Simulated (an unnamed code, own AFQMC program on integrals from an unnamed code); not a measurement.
# BOF (triplet): quantum Monte Carlo beside coupled cluster at distance B1–O2 = 2.971 Å, cc-pVDZ

Aim: compute BOF (triplet) with auxiliary-field quantum Monte Carlo on the same integrals as coupled cluster, and set the energies side by side.

The runs use the unnamed code, Gaussian basis, and an in-house AFQMC program on its integrals; all values are calculated; cc-pVDZ, frozen cores.

To be run: PBE (unrestricted); r2SCAN (unrestricted); PBE0 (unrestricted); B3LYP (unrestricted); wB97M-V (unrestricted); B2PLYP (unrestricted); CCSD(T) on UHF; Phaseless AFQMC, CISD trial on UHF; Phaseless AFQMC, single-determinant trial on UHF.

## (1) What is computed

The geometry derives from a PBE0/def2-TZVP stationary point (not a proven minimum). One bond is set to the value named and the two fragments are kept rigid.

3 atoms, charge 0, spin multiplicity 3.

Atoms are counted from 1 here; the program's logs count them from 0.

Bond lengths: B1–F3 1.310 Å.

As a file:

```xyz
3

B     0.00000   -0.84742   -0.42483
O     0.00000    0.72773    2.09425
F     0.00000   -0.13063   -1.52192
```

## (2) PBE (unrestricted)

Input file in.yaml:

```yaml
crystal:
  periodic: [false, false, false]
  atoms:
    - {symbol: B, position_ang: [0.000000, -0.847417, -0.424827]}
    - {symbol: O, position_ang: [0.000000, 0.727727, 2.094253]}
    - {symbol: F, position_ang: [0.000000, -0.130631, -1.521917]}
basis:
  gaussian: {orbitals: cc-pVDZ}
magnetization: {spin_polarized: true, initial_magnetization: 2}
hamiltonian: {xc: {name: PBE}}
output: {orbitals: {seedname: orbitals}}
```

Command:

```
> dft run in.yaml --threads 1 --pin off --events-out ev --progress --plain --max-ram 1843MiB
```

Log:

```text
Functional definition: PBE
  name "PBE"
  cite "Perdew, Burke & Ernzerhof, Phys. Rev. Lett. 77, 3865 (1996) doi:10.1103/PhysRevLett.77.3865"
  parent pbe
  parameter kappa = 0.804
  parameter beta = 0.06672455060314922
  exchange = pbe_x(kappa = kappa, mu = beta*pi^2/3)
  correlation = pbe_c(beta = beta)
425 factors; their error is unknown
mean field evaluation 1: about -5421.6121 eV, gradient 3.3e1 eV
mean field evaluation 2: about -5210.4085 eV, gradient 1.0e2 eV
mean field evaluation 4: about -5427.7083 eV, gradient 1.8e1 eV
mean field evaluation 8: about -5429.0408 eV, gradient 9.9e-1 eV
mean field evaluation 16: about -5429.0404 eV, gradient 2.1e-2 eV
mean field evaluation 32: about -5429.0404 eV, gradient 7.0e-5 eV
mean field evaluation 64: about -5428.7445 eV, gradient 3.1e0 eV
mean field evaluation 96: about -5429.0404 eV, gradient 1.2e-6 eV
mean field evaluation 128: about -5426.9603 eV, gradient 5.1e0 eV
mean field -5429.04040214 eV, -199.5135548428 hartree, gradient 2.0e-6 eV, S^2 2.006740; 9 other end points of the search recorded, 0 dependent functions left out
reference -5429.04042475 eV, -199.5135556737 hartree; 12, 10 occupied and 30, 32 virtual orbitals, 425 factors
Total energy: -5429.04042475 eV, -199.5135556737 hartree
```

Run time: 8.5 s. Hardware: 1 thread of Arm Neoverse V1, shared host.

From the report: ⟨S²⟩ of the determinant 2.007 (pure triplet: 2.00).

## (3) r2SCAN (unrestricted)

Changes to in.yaml since step 2:

```diff
@@ -9,3 +9,2 @@
 magnetization: {spin_polarized: true, initial_magnetization: 2}
-hamiltonian: {xc: {name: PBE}}
-output: {orbitals: {seedname: orbitals}}
+hamiltonian: {xc: {name: r2SCAN}}
```

Launched as before.

Log:

```text
Functional definition: r2SCAN
  name "r2SCAN"
  cite "Furness, Kaplan, Ning, Perdew & Sun, J. Phys. Chem. Lett. 11, 8208 (2020) doi:10.1021/acs.jpclett.0c02405"
  cite "Furness, Kaplan, Ning, Perdew & Sun, J. Phys. Chem. Lett. 11, 9248 (2020) doi:10.1021/acs.jpclett.0c03077"
  parent r2scan
  parameter k0 = 0.174
  parameter k1 = 0.065
  parameter a1 = 4.9479
  exchange = r2scan_x(k0 = k0, k1 = k1, a1 = a1)
  correlation = r2scan_c
425 factors; their error is unknown
mean field evaluation 1: about -5424.9944 eV, gradient 3.2e1 eV
mean field evaluation 2: about -5218.1524 eV, gradient 1.0e2 eV
mean field evaluation 4: about -5431.5753 eV, gradient 9.6e0 eV
mean field evaluation 8: about -5432.4133 eV, gradient 5.8e-1 eV
mean field evaluation 16: about -5432.3900 eV, gradient 1.4e-2 eV
mean field evaluation 32: about -5432.3900 eV, gradient 1.5e-5 eV
mean field evaluation 64: about -5432.1232 eV, gradient 2.1e0 eV
mean field -5432.39004463 eV, -199.6366519337 hartree, gradient 5.5e-6 eV, S^2 2.015121; 4 other end points of the search recorded, 0 dependent functions left out
reference -5432.39005114 eV, -199.6366521731 hartree; 12, 10 occupied and 30, 32 virtual orbitals, 425 factors
Total energy: -5432.39005114 eV, -199.6366521731 hartree
```

It took 7.5 s on 1 thread of Arm Neoverse V1, shared host.

From the report: ⟨S²⟩ of the determinant 2.015 (pure triplet: 2.00).

## (4) PBE0 (unrestricted)

Changes to in.yaml since step 3:

```diff
@@ -9,2 +9,3 @@
 magnetization: {spin_polarized: true, initial_magnetization: 2}
-hamiltonian: {xc: {name: r2SCAN}}
+hamiltonian: {xc: {name: PBE0}}
+output: {orbitals: {seedname: orbitals}}
```

The command is unchanged.

Log:

```text
Functional definition: PBE0
  name "PBE0"
  cite "Adamo & Barone, J. Chem. Phys. 110, 6158 (1999) doi:10.1063/1.478522"
  cite "Perdew, Burke & Ernzerhof, Phys. Rev. Lett. 77, 3865 (1996) doi:10.1103/PhysRevLett.77.3865"
  parent pbe
  parameter a = 0.25
  parameter kappa = 0.804
  parameter beta = 0.06672455060314922
  exchange = (1 - a)*pbe_x(kappa = kappa, mu = beta*pi^2/3) + a*exact_x
  correlation = pbe_c(beta = beta)
389 factors; integrals over basis functions are off by at most 4.9e-4 eV
mean field evaluation 1: about -5422.5096 eV, gradient 2.9e1 eV
mean field evaluation 2: about -5297.7416 eV, gradient 9.0e1 eV
mean field evaluation 4: about -5427.6431 eV, gradient 8.7e0 eV
mean field evaluation 8: about -5429.2789 eV, gradient 4.8e-1 eV
mean field evaluation 16: about -5429.3289 eV, gradient 6.4e-2 eV
mean field evaluation 32: about -5429.3365 eV, gradient 1.9e-5 eV
mean field -5429.33646830 eV, -199.5244350737 hartree, gradient 4.5e-6 eV, S^2 2.006533; 3 other end points of the search recorded, 0 dependent functions left out
reference -5429.33648492 eV, -199.5244356843 hartree; 12, 10 occupied and 30, 32 virtual orbitals, 389 factors
Total energy: -5429.33648492 eV, -199.5244356843 hartree
```

Wall time 3.1 s (1 thread of Arm Neoverse V1, shared host).

From the report: ⟨S²⟩ of the determinant 2.007 (pure triplet: 2.00).

## (5) B3LYP (unrestricted)

Changes to in.yaml since step 4:

```diff
@@ -9,3 +9,2 @@
 magnetization: {spin_polarized: true, initial_magnetization: 2}
-hamiltonian: {xc: {name: PBE0}}
-output: {orbitals: {seedname: orbitals}}
+hamiltonian: {xc: {name: B3LYP}}
```

The command is unchanged.

Log:

```text
Functional definition: B3LYP
  name "B3LYP"
  cite "Stephens, Devlin, Chabalowski & Frisch, J. Phys. Chem. 98, 11623 (1994) doi:10.1021/j100096a001"
  cite "Becke, Phys. Rev. A 38, 3098 (1988) doi:10.1103/PhysRevA.38.3098"
  cite "Lee, Yang & Parr, Phys. Rev. B 37, 785 (1988) doi:10.1103/PhysRevB.37.785"
  cite "Vosko, Wilk & Nusair, Can. J. Phys. 58, 1200 (1980) doi:10.1139/p80-159"
  parameter a0 = 0.2
  parameter ax = 0.72
  parameter ac = 0.81
  exchange = (1 - a0 - ax)*slater_x + ax*b88_x + a0*exact_x
  correlation = (1 - ac)*vwn_rpa_c + ac*lyp_c
389 factors; integrals over basis functions are off by at most 4.9e-4 eV
mean field evaluation 1: about -5427.7492 eV, gradient 3.1e1 eV
mean field evaluation 2: about -5298.6020 eV, gradient 9.4e1 eV
mean field evaluation 4: about -5434.3022 eV, gradient 7.7e0 eV
mean field evaluation 8: about -5435.1204 eV, gradient 3.7e-1 eV
mean field evaluation 16: about -5435.1613 eV, gradient 5.2e-2 eV
mean field evaluation 32: about -5435.1645 eV, gradient 6.3e-4 eV
mean field -5435.16450242 eV, -199.7386113770 hartree, gradient 7.3e-6 eV, S^2 2.006679; 3 other end points of the search recorded, 0 dependent functions left out
reference -5435.16466866 eV, -199.7386174863 hartree; 12, 10 occupied and 30, 32 virtual orbitals, 389 factors
Total energy: -5435.16466866 eV, -199.7386174863 hartree
```

Wall time 3.2 s (1 thread of Arm Neoverse V1, shared host).

From the report: ⟨S²⟩ of the determinant 2.007 (pure triplet: 2.00).

## (6) wB97M-V (unrestricted)

Changes to in.yaml since step 5:

```diff
@@ -9,2 +9,3 @@
 magnetization: {spin_polarized: true, initial_magnetization: 2}
-hamiltonian: {xc: {name: B3LYP}}
+hamiltonian: {xc: {name: wB97M-V}}
+output: {orbitals: {seedname: orbitals}}
```

Same command.

Log:

```text
Functional definition: wB97M-V
  name "wB97M-V"
  cite "Mardirossian & Head-Gordon, J. Chem. Phys. 144, 214110 (2016) doi:10.1063/1.4952647"
  cite "Becke, J. Chem. Phys. 107, 8554 (1997) doi:10.1063/1.475007"
  cite "Vydrov & Van Voorhis, J. Chem. Phys. 133, 244103 (2010) doi:10.1063/1.3521275"
  # Of w^i u^j: cxij and so on, Table III.
  parameter omega = 0.3/bohr
  parameter cx = 0.15
  parameter cx01 = 1.007
  parameter cx10 = 0.259
  parameter css00 = 0.443
  parameter css04 = -1.437
  parameter css10 = -4.535
  parameter css20 = -3.390
  parameter css43 = 4.278
  parameter cos00 = 1.000
  parameter cos10 = 1.358
  parameter cos20 = 2.924
  parameter cos21 = -8.812
  parameter cos60 = -1.390
  parameter cos61 = 9.142
  parameter b = 6.0
  parameter c = 0.01
  gx(w, u) = 1 - cx + cx01*u + cx10*w
  gss(w, u) = css00 + css04*u^4 + css10*w + css20*w^2 + css43*w^4*u^3
  gos(w, u) = cos00 + cos10*w + (cos20 + cos21*u)*w^2 + (cos60 + cos61*u)*w^6
  exchange = spin_sum(e_x_unif_sr(omega)*gx(b97_w, b97_u_x)) + cx*exact_x_sr(omega) + exact_x_lr(omega)
  correlation = spin_sum(e_c_pw_mod_same_spin*gss(b97_w, b97_u_same))
      + integral(e_c_pw_mod_opposite_spin*gos(b97_w_opposite, b97_u_opposite)) + vv10(b, c)
389 factors; integrals over basis functions are off by at most 4.9e-4 eV
93 factors; integrals over basis functions are off by at most 5.9e-5 eV
mean field evaluation 1: about -5427.2020 eV, gradient 2.8e1 eV
mean field evaluation 2: about -5355.7583 eV, gradient 9.7e1 eV
mean field evaluation 4: about -5433.0507 eV, gradient 7.6e0 eV
mean field evaluation 8: about -5433.8083 eV, gradient 3.5e-1 eV
mean field evaluation 16: about -5433.8131 eV, gradient 5.3e-2 eV
mean field evaluation 32: about -5433.8214 eV, gradient 9.8e-6 eV
mean field -5433.82135834 eV, -199.6892517425 hartree, gradient 9.7e-6 eV, S^2 2.003478; 3 other end points of the search recorded, 0 dependent functions left out
reference -5433.82138248 eV, -199.6892526299 hartree; 12, 10 occupied and 30, 32 virtual orbitals, 389 factors
Total energy: -5433.82138248 eV, -199.6892526299 hartree
```

Run time: 12 s. Hardware: 1 thread of Arm Neoverse V1, shared host.

From the report: ⟨S²⟩ of the determinant 2.003 (pure triplet: 2.00).

## (7) B2PLYP (unrestricted)

Changes to in.yaml since step 6:

```diff
@@ -9,3 +9,3 @@
 magnetization: {spin_polarized: true, initial_magnetization: 2}
-hamiltonian: {xc: {name: wB97M-V}}
-output: {orbitals: {seedname: orbitals}}
+hamiltonian: {xc: {name: B2PLYP}}
+correlation: {electrons: outside_noble_gas}
```

Launched as before.

Log:

```text
Functional definition: B2PLYP
  name "B2PLYP"
  cite "Grimme, J. Chem. Phys. 124, 034108 (2006) doi:10.1063/1.2148954"
  cite "Becke, Phys. Rev. A 38, 3098 (1988) doi:10.1103/PhysRevA.38.3098"
  cite "Lee, Yang & Parr, Phys. Rev. B 37, 785 (1988) doi:10.1103/PhysRevB.37.785"
  parameter a = 0.53
  parameter c = 0.27
  exchange = (1 - a)*b88_x + a*exact_x
  correlation = (1 - c)*lyp_c + c*(mp2_os + mp2_ss)
389 factors; integrals over basis functions are off by at most 4.9e-4 eV
mean field evaluation 1: about -5421.0328 eV, gradient 2.6e1 eV
mean field evaluation 2: about -5421.0618 eV, gradient 2.6e1 eV
mean field evaluation 4: about -5425.2236 eV, gradient 1.5e1 eV
mean field evaluation 8: about -5427.7533 eV, gradient 2.1e-1 eV
mean field evaluation 16: about -5427.7615 eV, gradient 6.2e-2 eV
mean field evaluation 32: about -5427.7722 eV, gradient 8.3e-7 eV
mean field evaluation 64: about -5427.7720 eV, gradient 1.6e-1 eV
mean field evaluation 96: about -5372.2052 eV, gradient 4.8e1 eV
mean field -5427.77218946 eV, -199.4669488866 hartree, gradient 1.3e-8 eV, S^2 2.006650; 7 other end points of the search recorded, 0 dependent functions left out
3 core orbitals not correlated: weight in the atoms' cores, before any rotation towards them, 1.000 or more for the frozen orbitals, at most 0.000 for the correlated occupied ones
reference -5427.77229415 eV, -199.4669527337 hartree; 9, 7 occupied and 30, 32 virtual orbitals, 389 factors
second order -11.68221447 eV of doubles, -0.00000000 eV of singles
Total energy: -5430.92649205 eV, -199.5828673688 hartree
```

It took 7.5 s on 1 thread of Arm Neoverse V1, shared host.

From the report: ⟨S²⟩ of the determinant 2.007 (pure triplet: 2.00).

[end of part 1 of 2]
